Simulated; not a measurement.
# BH2− (singlet): the correlation ladder at scale of all distances = 0.864, 6-31++G**

How much of the correlation energy of BH2− (singlet) does each wave-function method recover here?

Method: 6-31++G**, core rule «outside noble gas», up to 1 orbitals frozen; program: unnamed code, Gaussian basis.

To be run: UHF; CCSD(T) on RHF; CCSD(T) on UHF; BCCD(T) on RHF; CISD; CCSDT(Q) on RHF; CCSDT(Q) on UHF; CCSDTQ on RHF; CASSCF and MRCISD+Q, 2 electrons in 2 orbitals; CASSCF and NEVPT2, 2 electrons in 2 orbitals; CASSCF and MRCISD+Q, 6 electrons in 6 orbitals; CASSCF and NEVPT4(SD), 6 electrons in 6 orbitals; CASSCF and NEVPT2, 6 electrons in 6 orbitals; Full CI.

14 further runs of the same task are left out: 9 that didn't finish, 5 set aside as unsound or not needed.

## 1. The system

The geometry derives from a PBE0/def2-TZVPD stationary point (not a proven minimum). All distances are scaled together.

3 atoms, charge -1, spin multiplicity 1.

Atoms are counted from 1 here; the program's logs count them from 0.

Bond lengths: B1–H2 1.078 Å, B1–H3 1.078 Å. Angles: H2–B1–H3 102.0°.

Geometry (Å):

```xyz
3
charge -1, multiplicity 1
B     0.0000   -0.1066    0.0000
H     0.0000    0.5716   -0.8373
H     0.0000    0.5716    0.8373
```

In the tables R marks a restricted determinant and U an unrestricted one; 'pair' is the active space of 2 electrons in 2 orbitals; 'valence' is the active space of 6 electrons in 6 orbitals; energies count from the table's Hartree-Fock row.

## 2. UHF

The input, in.yaml:

```yaml
crystal:
  periodic: [false, false, false]
  atoms:
    - {symbol: B, position_ang: [0.000000, -0.106590, 0.000000]}
    - {symbol: H, position_ang: [0.000000, 0.571634, -0.837282]}
    - {symbol: H, position_ang: [0.000000, 0.571634, 0.837282]}
basis:
  gaussian: {orbitals: "6-31++G**"}
total_charge: -1
magnetization: {spin_polarized: true, initial_magnetization: 0}
hamiltonian: {xc: hf}
output: {orbitals: {seedname: orbitals}}
```

Run with:

```sh
$ dft run in.yaml --threads 1 --pin off --events-out ev --progress --plain --max-ram 2393MiB
```

The program printed:

```text
Functional definition: HF
  name "HF"
  cite "Fock, Z. Phys. 61, 126 (1930) doi:10.1007/BF01340294"
  parent pbe
  exchange = exact_x
  correlation = 0
349 factors; their error is unknown
mean field evaluation 1: about -698.1189 eV, gradient 8.4e0 eV
mean field evaluation 2: about -698.8685 eV, gradient 2.7e0 eV
mean field evaluation 4: about -698.9910 eV, gradient 3.2e-1 eV
mean field evaluation 8: about -699.0021 eV, gradient 8.5e-2 eV
mean field evaluation 16: about -699.2227 eV, gradient 1.0e0 eV
mean field evaluation 32: about -699.0022 eV, gradient 4.0e-5 eV
mean field evaluation 64: about -695.8133 eV, gradient 3.9e0 eV
mean field evaluation 96: about -699.2568 eV, gradient 8.0e-2 eV
mean field evaluation 128: about -699.0022 eV, gradient 6.5e-3 eV
mean field -699.25936809 eV, -25.6973078021 hartree, gradient 1.1e-5 eV, S^2 0.683045; 5 other end points of the search recorded, 0 dependent functions left out
reference -699.25936809 eV, -25.6973078021 hartree; 4, 4 occupied and 27, 27 virtual orbitals, 349 factors
Total energy: -699.25936809 eV, -25.6973078021 hartree
```

It took 0.18 s on 1 thread of Arm Neoverse V1, shared host.

From the report: ⟨S²⟩ of the determinant 0.683 (pure singlet: 0.00). The determinant is far from a pure spin state, so its energy mixes those of several spin states (harmless only where they are near-degenerate, as at dissociation).

The unrestricted solution breaks the spin symmetry, so the restricted determinant is unstable here.

## 3. CCSD(T) on RHF

in.yaml: that of step 2 with these lines changed.

```diff
@@ -9,4 +9,3 @@
 total_charge: -1
-magnetization: {spin_polarized: true, initial_magnetization: 0}
-hamiltonian: {xc: hf}
-output: {orbitals: {seedname: orbitals}}
+magnetization: {spin_polarized: false}
+correlation: {method: ccsd_t, electrons: outside_noble_gas}
```

Launched as before.

The program printed, cut to the lines that bear on the results:

```text
Functional definition: HF
  name "HF"
  cite "Fock, Z. Phys. 61, 126 (1930) doi:10.1007/BF01340294"
  parent pbe
[...]
279 factors; integrals over basis functions are off by at most 7.2e-4 eV
[...]
mean field -699.00220489 eV, -25.6878572288 hartree, gradient 9.0e-7 eV, S^2 0.000000; 3 other end points of the search recorded, 0 dependent functions left out; unrestricted orbitals would lower it
determinant -699.00220489 eV, -25.6878572288 hartree, with singles and doubles -702.24975158 eV, -25.8072023687 hartree
determinant -696.08011844 eV, -25.5804725326 hartree, with singles and doubles -699.28358816 eV, -25.6981978735 hartree
1 core orbitals not correlated: weight in the atoms' cores, before any rotation towards them, 1.000 or more for the frozen orbitals, at most 0.000 for the correlated occupied ones
reference -699.00220489 eV, -25.6878572288 hartree; 3, 3 occupied and 27, 27 virtual orbitals, 279 factors
second order -2.61702097 eV of doubles, -0.00000000 eV of singles
cycle   1  -3.21835577 eV  change   -1.5e-1 eV  update   2.1e-2
[...]
cycle  11  -3.22966611 eV  change   -1.5e-6 eV  update   1.7e-6
perturbative correction -0.08370602 eV, -0.0030761395 hartree
Total energy: -702.31557702 eV, -25.8096214088 hartree
```

Run time: 0.27 s. Hardware: 1 thread of Arm Neoverse V1, shared host.

From the report: correlation -3.3134 eV; T1 0.013; largest double amplitude 0.15.

## 4. CCSD(T) on UHF

in.yaml: that of step 3 with these lines changed.

```diff
@@ -9,3 +9,3 @@
 total_charge: -1
-magnetization: {spin_polarized: false}
+magnetization: {spin_polarized: true, initial_magnetization: 0}
 correlation: {method: ccsd_t, electrons: outside_noble_gas}
```

The command is unchanged.

The program printed, cut to the lines that bear on the results:

```text
Functional definition: HF
  name "HF"
  cite "Fock, Z. Phys. 61, 126 (1930) doi:10.1007/BF01340294"
  parent pbe
[...]
279 factors; integrals over basis functions are off by at most 7.2e-4 eV
[...]
mean field -699.25941046 eV, -25.6973093595 hartree, gradient 2.6e-6 eV, S^2 0.683049; 25 other end points of the search recorded, 0 dependent functions left out
determinant -699.25941046 eV, -25.6973093595 hartree, with singles and doubles -702.22749261 eV, -25.8063843666 hartree
determinant -698.91026785 eV, -25.6844786050 hartree, with singles and doubles -701.82923227 eV, -25.7917485690 hartree
determinant -698.17535144 eV, -25.6574709253 hartree, with singles and doubles -700.58628844 eV, -25.7460712259 hartree
determinant -697.72100100 eV, -25.6407738543 hartree, with singles and doubles -700.09676542 eV, -25.7280815866 hartree
[...]
determinant -699.01926087 eV, -25.6884840246 hartree, with singles and doubles -702.22817598 eV, -25.8064094800 hartree
determinant -699.01926087 eV, -25.6884840246 hartree, with singles and doubles -702.22921698 eV, -25.8064477359 hartree
determinant -699.00220489 eV, -25.6878572288 hartree, with singles and doubles -702.23113345 eV, -25.8065181650 hartree
determinant -699.00220489 eV, -25.6878572288 hartree, with singles and doubles -702.23187769 eV, -25.8065455153 hartree
1 core orbitals not correlated: weight in the atoms' cores, before any rotation towards them, 1.000 or more for the frozen orbitals, at most 0.000 for the correlated occupied ones
reference -699.25941046 eV, -25.6973093595 hartree; 3, 3 occupied and 27, 27 virtual orbitals, 279 factors
second order -2.40426601 eV of doubles, -0.00000000 eV of singles
cycle   1  -2.97992227 eV  change   -9.3e-7 eV  update   2.2e-6
perturbative correction -0.06995956 eV, -0.0025709662 hartree
Total energy: -702.30929229 eV, -25.8093904494 hartree
```

Run time: 2.8 s. Hardware: 1 thread of Arm Neoverse V1, shared host.

From the report: ⟨S²⟩ of the determinant 0.683 (pure singlet: 0.00); correlation -3.0499 eV; T1 0.068; largest double amplitude 0.10. The determinant is far from a pure spin state, so its energy mixes those of several spin states (harmless only where they are near-degenerate, as at dissociation).

## 5. BCCD(T) on RHF

in.yaml: that of step 4 with these lines changed.

```diff
@@ -9,3 +9,3 @@
 total_charge: -1
-magnetization: {spin_polarized: true, initial_magnetization: 0}
-correlation: {method: ccsd_t, electrons: outside_noble_gas}
+magnetization: {spin_polarized: false}
+correlation: {method: bccd_t, electrons: outside_noble_gas}
```

Launched as before.

The program printed, cut to the lines that bear on the results:

```text
Functional definition: HF
  name "HF"
  cite "Fock, Z. Phys. 61, 126 (1930) doi:10.1007/BF01340294"
  parent pbe
[...]
279 factors; integrals over basis functions are off by at most 7.2e-4 eV
[...]
mean field -699.00220489 eV, -25.6878572288 hartree, gradient 9.0e-7 eV, S^2 0.000000; 3 other end points of the search recorded, 0 dependent functions left out; unrestricted orbitals would lower it
determinant -699.00220489 eV, -25.6878572288 hartree, with singles and doubles -702.24975158 eV, -25.8072023687 hartree
determinant -696.08011844 eV, -25.5804725326 hartree, with singles and doubles -699.28358816 eV, -25.6981978735 hartree
1 core orbitals not correlated: weight in the atoms' cores, before any rotation towards them, 1.000 or more for the frozen orbitals, at most 0.000 for the correlated occupied ones
reference -699.00220489 eV, -25.6878572288 hartree; 3, 3 occupied and 27, 27 virtual orbitals, 279 factors
second order -2.61702097 eV of doubles, -0.00000000 eV of singles
cycle   1  -3.21754723 eV  change   -1.5e-1 eV  update   2.1e-2
[...]
cycle  10  -3.22590155 eV  change   -5.8e-6 eV  update   4.8e-6
perturbative correction -0.08734508 eV, -0.0032098725 hartree
Total energy: -702.31545152 eV, -25.8096167968 hartree
```

It took 0.33 s on 1 thread of Arm Neoverse V1, shared host.

From the report: correlation -3.3132 eV; largest double amplitude 0.15.

## 6. CISD

in.yaml: that of step 5 with these lines changed.

```diff
@@ -9,3 +9,2 @@
 total_charge: -1
-magnetization: {spin_polarized: false}
-correlation: {method: bccd_t, electrons: outside_noble_gas}
+correlation: {active_space: {ras: {orbitals: [3, 0, 27], electrons: 6, max_holes: 2, max_particles: 2}, fixed_orbitals: true}}
```

Same command.

The program printed:

```text
Functional definition: HF
  name "HF"
  cite "Fock, Z. Phys. 61, 126 (1930) doi:10.1007/BF01340294"
  parent pbe
  exchange = exact_x
  correlation = 0
279 factors; integrals over basis functions are off by at most 7.2e-4 eV
mean field evaluation 1: about -698.1265 eV, gradient 1.2e1 eV
mean field evaluation 2: about -698.1244 eV, gradient 1.2e1 eV
mean field evaluation 4: about -698.9693 eV, gradient 1.4e0 eV
mean field evaluation 8: about -699.0022 eV, gradient 8.1e-3 eV
mean field evaluation 16: about -696.0835 eV, gradient 1.6e-1 eV
mean field evaluation 32: about -696.0801 eV, gradient 1.1e-3 eV
mean field -699.00220489 eV, -25.6878572288 hartree, gradient 9.0e-7 eV, S^2 0.000000; 3 other end points of the search recorded, 0 dependent functions left out
reference -699.00220489 eV, -25.6878572288 hartree; 4, 4 occupied and 27, 27 virtual orbitals, 279 factors
state -702.09040750 eV, -25.8013465815 hartree
Total energy: -702.09040750 eV, -25.8013465815 hartree
```

It took 0.6 s on 1 thread of Arm Neoverse V1, shared host.

From the report: 2,732 determinants.

## 7. CCSDT(Q) on RHF

in.yaml: that of step 6 with these lines changed.

```diff
@@ -9,2 +9,3 @@
 total_charge: -1
-correlation: {active_space: {ras: {orbitals: [3, 0, 27], electrons: 6, max_holes: 2, max_particles: 2}, fixed_orbitals: true}}
+magnetization: {spin_polarized: false}
+correlation: {method: ccsdt_q, electrons: outside_noble_gas}
```

Same command.

The program printed, cut to the lines that bear on the results:

```text
Functional definition: HF
  name "HF"
  cite "Fock, Z. Phys. 61, 126 (1930) doi:10.1007/BF01340294"
  parent pbe
[...]
510 factors; integrals over basis functions are off by at most 1.1e-7 eV
[...]
a density is far from that of the atoms, so the factors are made again for it
536 factors; integrals over basis functions are off by at most 1.9e-7 eV
[...]
mean field -699.00220293 eV, -25.6878571568 hartree, gradient 9.0e-7 eV, S^2 0.000000; 4 other end points of the search recorded, 0 dependent functions left out; unrestricted orbitals would lower it
determinant -699.00220293 eV, -25.6878571568 hartree, with singles and doubles -702.24975821 eV, -25.8072026122 hartree
determinant -696.08011875 eV, -25.5804725440 hartree, with singles and doubles -699.28357170 eV, -25.6981972687 hartree
1 core orbitals not correlated: weight in the atoms' cores, before any rotation towards them, 1.000 or more for the frozen orbitals, at most 0.000 for the correlated occupied ones
reference -699.00220293 eV, -25.6878571568 hartree; 3, 3 occupied and 27, 27 virtual orbitals, 536 factors
second order -2.61705020 eV of doubles, -0.00000000 eV of singles
cycle   1  -3.03372295 eV  change   -4.2e-1 eV  update   6.4e-2
[...]
cycle  16  -3.33217955 eV  change    5.1e-7 eV  update   4.8e-7
perturbative correction -0.00384324 eV, -0.0001412365 hartree
Total energy: -702.33822572 eV, -25.8104537332 hartree
```

It took 1.1 s on 1 thread of Arm Neoverse V1, shared host.

From the report: correlation -3.3360 eV; T1 0.014; largest double amplitude 0.16.

## 8. CCSDT(Q) on UHF

in.yaml: that of step 7 with these lines changed.

```diff
@@ -9,3 +9,3 @@
 total_charge: -1
-magnetization: {spin_polarized: false}
+magnetization: {spin_polarized: true, initial_magnetization: 0}
 correlation: {method: ccsdt_q, electrons: outside_noble_gas}
```

The command is unchanged.

The program printed, cut to the lines that bear on the results:

```text
Functional definition: HF
  name "HF"
  cite "Fock, Z. Phys. 61, 126 (1930) doi:10.1007/BF01340294"
  parent pbe
[...]
510 factors; integrals over basis functions are off by at most 1.1e-7 eV
[...]
a density is far from that of the atoms, so the factors are made again for it
535 factors; integrals over basis functions are off by at most 1.9e-7 eV
[...]
mean field -699.25941163 eV, -25.6973094022 hartree, gradient 2.6e-6 eV, S^2 0.683052; 26 other end points of the search recorded, 0 dependent functions left out
determinant -699.25941163 eV, -25.6973094022 hartree, with singles and doubles -702.22748630 eV, -25.8063841345 hartree
determinant -698.91026799 eV, -25.6844786102 hartree, with singles and doubles -701.82921581 eV, -25.7917479641 hartree
determinant -698.17537483 eV, -25.6574717848 hartree, with singles and doubles -700.58630120 eV, -25.7460716945 hartree
[...]
determinant -699.01926007 eV, -25.6884839953 hartree, with singles and doubles -702.22816728 eV, -25.8064091602 hartree
determinant -699.01926007 eV, -25.6884839953 hartree, with singles and doubles -702.22921091 eV, -25.8064475129 hartree
determinant -699.00220293 eV, -25.6878571568 hartree, with singles and doubles -702.23112656 eV, -25.8065179119 hartree
determinant -699.00220293 eV, -25.6878571568 hartree, with singles and doubles -702.23187121 eV, -25.8065452772 hartree
1 core orbitals not correlated: weight in the atoms' cores, before any rotation towards them, 1.000 or more for the frozen orbitals, at most 0.000 for the correlated occupied ones
reference -699.25941163 eV, -25.6973094022 hartree; 3, 3 occupied and 27, 27 virtual orbitals, 535 factors
second order -2.40428521 eV of doubles, -0.00000000 eV of singles
cycle   1  -2.78938019 eV  change   -3.9e-1 eV  update   5.6e-2
[...]
cycle  34  -3.07417684 eV  change    2.3e-7 eV  update   4.3e-7
perturbative correction -0.00504421 eV, -0.0001853713 hartree
Total energy: -702.33863268 eV, -25.8104686886 hartree
```

Run time: 12 s. Hardware: 1 thread of Arm Neoverse V1, shared host.

From the report: ⟨S²⟩ of the determinant 0.683 (pure singlet: 0.00); correlation -3.0792 eV; T1 0.153; largest double amplitude 0.13. The determinant is far from a pure spin state, so its energy mixes those of several spin states (harmless only where they are near-degenerate, as at dissociation).

## 9. CCSDTQ on RHF

in.yaml: that of step 8 with these lines changed.

```diff
@@ -9,3 +9,3 @@
 total_charge: -1
-magnetization: {spin_polarized: true, initial_magnetization: 0}
-correlation: {method: ccsdt_q, electrons: outside_noble_gas}
+magnetization: {spin_polarized: false}
+correlation: {method: ccsdtq, electrons: outside_noble_gas}
```

Same command.

The program printed, cut to the lines that bear on the results:

```text
Functional definition: HF
  name "HF"
  cite "Fock, Z. Phys. 61, 126 (1930) doi:10.1007/BF01340294"
  parent pbe
[...]
510 factors; integrals over basis functions are off by at most 1.1e-7 eV
[...]
a density is far from that of the atoms, so the factors are made again for it
536 factors; integrals over basis functions are off by at most 1.9e-7 eV
[...]
mean field -699.00220293 eV, -25.6878571568 hartree, gradient 9.0e-7 eV, S^2 0.000000; 4 other end points of the search recorded, 0 dependent functions left out; unrestricted orbitals would lower it
determinant -699.00220293 eV, -25.6878571568 hartree, with singles and doubles -702.24975821 eV, -25.8072026122 hartree
determinant -696.08011875 eV, -25.5804725440 hartree, with singles and doubles -699.28357170 eV, -25.6981972687 hartree
1 core orbitals not correlated: weight in the atoms' cores, before any rotation towards them, 1.000 or more for the frozen orbitals, at most 0.000 for the correlated occupied ones
reference -699.00220293 eV, -25.6878571568 hartree; 3, 3 occupied and 27, 27 virtual orbitals, 536 factors
second order -2.61705020 eV of doubles, -0.00000000 eV of singles
cycle   1  -3.03372295 eV  change   -4.2e-1 eV  update   6.4e-2
[...]
cycle  16  -3.33655536 eV  change    5.0e-7 eV  update   7.0e-7
Total energy: -702.33875828 eV, -25.8104733046 hartree
```

Wall time 14 s (1 thread of Arm Neoverse V1, shared host).

From the report: correlation -3.3366 eV; T1 0.014; largest double amplitude 0.16.

## 10. CASSCF and MRCISD+Q, 2 electrons in 2 orbitals

in.yaml: that of step 9 with these lines changed.

```diff
@@ -9,3 +9,2 @@
 total_charge: -1
-magnetization: {spin_polarized: false}
-correlation: {method: ccsdtq, electrons: outside_noble_gas}
+correlation: {method: fic_mrcisd_q, electrons: outside_noble_gas, active_space: {window: {electrons: 2, orbitals: 2}}}
```

The command is unchanged.

The program printed, cut to the lines that bear on the results:

```text
Functional definition: HF
  name "HF"
  cite "Fock, Z. Phys. 61, 126 (1930) doi:10.1007/BF01340294"
  parent pbe
[...]
279 factors; integrals over basis functions are off by at most 7.2e-4 eV
[...]
mean field -699.00220489 eV, -25.6878572288 hartree, gradient 9.0e-7 eV, S^2 0.000000; 3 other end points of the search recorded, 0 dependent functions left out; unrestricted orbitals would lower it
reference -699.00220489 eV, -25.6878572288 hartree; 4, 4 occupied and 27, 27 virtual orbitals, 279 factors
state -699.56506246 eV, -25.7085418630 hartree
contracted CI cycle   1: correlation 0.00000000 eV, 0.0000000000 hartree, residual 1.39e1 eV
contracted CI cycle   2: correlation -2.49641810 eV, -0.0917416732 hartree, residual 2.10e0 eV
contracted CI cycle   3: correlation -2.57456045 eV, -0.0946133516 hartree, residual 6.43e-1 eV
contracted CI cycle   4: correlation -2.58640382 eV, -0.0950485872 hartree, residual 3.53e-1 eV
contracted CI cycle   5: correlation -2.59038621 eV, -0.0951949375 hartree, residual 1.92e-1 eV
contracted CI cycle   6: correlation -2.59147465 eV, -0.0952349367 hartree, residual 8.89e-2 eV
contracted CI cycle   7: correlation -2.59166303 eV, -0.0952418598 hartree, residual 3.24e-2 eV
contracted CI cycle   8: correlation -2.59168675 eV, -0.0952427313 hartree, residual 1.11e-2 eV
contracted CI cycle   9: correlation -2.59168990 eV, -0.0952428472 hartree, residual 4.74e-3 eV
contracted CI cycle  10: correlation -2.59169048 eV, -0.0952428684 hartree, residual 1.90e-3 eV
contracted CI cycle  11: correlation -2.59169057 eV, -0.0952428717 hartree, residual 7.05e-4 eV
state -699.56506246 eV, -25.7085418630 hartree; corrected -702.29677965 eV, -25.8089306183 hartree
Total energy: -702.29677965 eV, -25.8089306183 hartree
```

Run time: 0.42 s. Hardware: 1 thread of Arm Neoverse V1, shared host.

From the report: 4 determinants; active occupations 1.90, 0.10.

## 11. CASSCF and NEVPT2, 2 electrons in 2 orbitals

in.yaml: that of step 10 with these lines changed.

```diff
@@ -9,2 +9,2 @@
 total_charge: -1
-correlation: {method: fic_mrcisd_q, electrons: outside_noble_gas, active_space: {window: {electrons: 2, orbitals: 2}}}
+correlation: {method: sc_nevpt2, electrons: outside_noble_gas, active_space: {window: {electrons: 2, orbitals: 2}}}
```

Launched as before.

The program printed:

```text
Functional definition: HF
  name "HF"
  cite "Fock, Z. Phys. 61, 126 (1930) doi:10.1007/BF01340294"
  parent pbe
  exchange = exact_x
  correlation = 0
279 factors; integrals over basis functions are off by at most 7.2e-4 eV
mean field evaluation 1: about -698.1265 eV, gradient 1.2e1 eV
mean field evaluation 2: about -698.1244 eV, gradient 1.2e1 eV
mean field evaluation 4: about -698.9693 eV, gradient 1.4e0 eV
mean field evaluation 8: about -699.0022 eV, gradient 8.1e-3 eV
mean field evaluation 16: about -696.0835 eV, gradient 1.6e-1 eV
mean field evaluation 32: about -696.0801 eV, gradient 1.1e-3 eV
mean field -699.00220489 eV, -25.6878572288 hartree, gradient 9.0e-7 eV, S^2 0.000000; 3 other end points of the search recorded, 0 dependent functions left out; unrestricted orbitals would lower it
reference -699.00220489 eV, -25.6878572288 hartree; 4, 4 occupied and 27, 27 virtual orbitals, 279 factors
state -699.56506246 eV, -25.7085418630 hartree
state -699.56506246 eV, -25.7085418630 hartree; corrected -701.69778572 eV, -25.7869179973 hartree
Total energy: -701.69778572 eV, -25.7869179973 hartree
```

It took 0.3 s on 1 thread of Arm Neoverse V1, shared host.

From the report: 4 determinants; active occupations 1.90, 0.10.

[end of part 1 of 2]
